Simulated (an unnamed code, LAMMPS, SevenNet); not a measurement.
# How well does each level of theory give the elastic constant C11 of hcp Ru?

Reference value: 563 GPa (measured, temperature not stated, not corrected to a static lattice; as tabulated in Mehl and Papaconstantopoulos (1996), arXiv:mtrl-th/9602003).

### Question
What do Lennard-Jones jacobson2022, SevenNet-l3i5, LDA, PBE, r²SCAN give, and how far is each from the reference?

### Answer

```
level (code)                         value (GPa)  cell (Å³/atom)  difference (%)
-----------------------------------  -----------  --------------  --------------
Lennard-Jones jacobson2022 (LAMMPS)         1142           13.46            +103
SevenNet-l3i5                                408           13.94             -28
LDA (unnamed code)                                 658           13.09           +16.9
PBE (unnamed code)                                 567           13.77            +0.7
r²SCAN (unnamed code)                              609           13.49            +8.2
```

The reference's temperature isn't stated, so close values are not ranked against it. Off by more than 25 %, or 35 % on the side where a correction would as a rule narrow the miss (bounds picked here): Lennard-Jones jacobson2022 (+103 %), SevenNet-l3i5 (-28 %).

The reference isn't brought to a static lattice, while the calculations are for one, so the differences are not the levels' errors alone. A static lattice is as a rule stiffer than a warm one, by over a tenth in soft solids.  Each level is taken at its own relaxed cell. Cutoffs differ between the levels. The unnamed code's density-functional and Hartree–Fock values are scalar-relativistic unless marked +SOC, with PAW data made under PBE.

Lennard-Jones jacobson2022 is fitted to each metal's lattice constant and cohesive energy, not to its elastic constants: what lies outside the fit can be far off, as C11 is here. SevenNet-l3i5 is a machine-learned potential trained on PBE and PBE+U data, yet its C11 lies far below PBE's here.

Differences are worked out from the printed values.

The unnamed code is a program for electronic structure.
